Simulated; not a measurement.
CaSe (rock salt, Fm-3m), PBEsol in a plane-wave PAW code, all energies at zero smearing, with the estimated change up to a 700 eV cutoff added, with one set of potentials and settings (totals compare only within such a set). Cell of 2 atoms (1 Ca, 1 Se): -7222.041 eV.

```tsv
element	reference phase	E (eV/atom)
Ca	Fm-3m, 1 atoms in the cell	-1793.7315
Se	P3_121, 3 atoms in the cell	-5424.2079
```

Formation energy per atom, worked out: (-7222.041 − 1×(-1793.7315) − 1×(-5424.2079))/2 = -2.051 eV/atom (-198 kJ per mol of atoms), at 0 K, without zero-point energy or fitted corrections.

Measured, for comparison: ΔH_f (eV/atom) -1.91 [room temperature; 298 K; as given in Amanda Wang, Ryan Kingsbury, Matthew McDermott et al., Scientific Reports (2021), doi:10.1038/s41598-021-94550-5] against -2.05. The calculation is for a static lattice.

The PBEsol relaxation kept the symmetry of its start. The references are the lowest solids computed at this level, not always the standard phases.

Potentials: the later of the program's two PAW sets.
